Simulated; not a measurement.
Computed properties of HfS₂

HfS2:
```yaml
crystal:
  lattice:
    - [3.55666, 0.00000, 0.00000]
    - [-1.77833, 3.08016, 0.00000]
    - [0.00000, 0.00000, 5.68034]
  atoms:
    - { symbol: Hf, position: [0.00000, 0.00000, 0.00000] }
    - { symbol: S, position: [0.33333, 0.66667, 0.25451] }
    - { symbol: S, position: [0.66667, 0.33333, 0.74549] }
```

Space group P-3m1 (No. 164), CdI2 type; conventional cell a = 3.5567 Å, b = 3.5567 Å, c = 5.6803 Å, α = 90.00°, β = 90.00°, γ = 120.00°.

Method: the unnamed program at the LDA level (PAW). The cell and atoms are relaxed at this level. Other levels are named where they apply.

**Cell and energy**

| Quantity | Result |
|---|---|
| Volume per atom | 20.74 Å³ |
| Density | 6.47 g/cm³ |
| Formation energy from the elements (no fitted shifts) | -1.61 eV/atom |

**Electronic structure**

| Property | Result |
|---|---|
| Band gap | 0.58 eV (indirect) |
| Valence-band maximum | on the Γ–M line, 6 % of the way from Γ |
| Conduction-band minimum | at L (3 equivalent valleys) |
| Smallest direct gap on the standard path | 1.56 eV |
| Electron effective mass | 0.23, 0.67, 2.5 mₑ (principal values) |

**Mechanics**

| Property | Result |
|---|---|
| Bulk modulus (Birch–Murnaghan fit) | 31.4 GPa |
| Pressure derivative B′ | 12.0 |
| Elastic constants (relaxed ions, GPa) | C11 = 151, C12 = 27.5, C13 = 7.4, C14 = -2.8, C33 = 44.9, C44 = 12.6 |
| Mechanical stability | stable (all eigenvalues of C positive) |
| Hill bulk and shear moduli | 40.6 and 29.8 GPa |
| Young's modulus | 71.9 GPa |
| Poisson's ratio | 0.20 |
| Debye temperature from the elastic constants | 257 K |

**Dielectric response**

| Item | Value |
|---|---|
| Electronic dielectric constant ε∞ (DFPT) | 12.2 (xx = yy), 6.76 (zz) |
| Static dielectric constant ε0 (ions relaxed, cell fixed) | 46.8 (xx = yy), 7.57 (zz) |
| Born charges (a third of the trace) | Hf +5.32, S -2.66 e |

**Phonons**

| Item | Value |
|---|---|
| Highest zone-centre frequency (without LO–TO term) | 333 cm⁻¹ |
| Zone-centre stability | no imaginary mode at Γ |
| Dynamical stability on the path | stable (no imaginary branch) |
| Zero-point energy | 39.4 meV/atom |
| Vibrational entropy at 300 K | 30.0 J/(K·mol of atoms) |

Measured values beside these (the calculation is for a static lattice, so differences also hold thermal and zero-point effects unless the basis says static lattice):

| quantity | measured | LDA | basis and source |
|---|---|---|---|
| gap (eV) | 1.80 | 0.58 (no spin–orbit coupling) | fundamental, indirect; temperature not stated; as given in Miłosz Rybak, Tomasz Woźniak, Magdalena Birowska et al., Nanomaterials (2022), arXiv:2210.12074 |
| a (Å) | 3.635 | 3.557 | temperature not stated; as given in Torbjörn Björkman, The Journal of Chemical Physics (2014), arXiv:1406.2436 |
| c (Å) | 5.830 | 5.680 | temperature not stated; as given in Torbjörn Björkman, The Journal of Chemical Physics (2014), arXiv:1406.2436 |
| C33 (GPa) | 39.4 | 44.9 | temperature not stated; as given in T Björkman, A Gulans, A V Krasheninnikov et al., Journal of Physics Condensed Matter (2012), arXiv:1206.3542 |

Symmetry was held in the LDA relaxation. No spin polarisation was allowed. A crystal of weakly bound layers computed without a dispersion correction: the cell and the soft elastic constants depend strongly on that. The references are the lowest solids computed at this level, not always the standard phases. Spin–orbit coupling is left out wherever it is not named.

Potentials: the later of the program's two PAW sets.
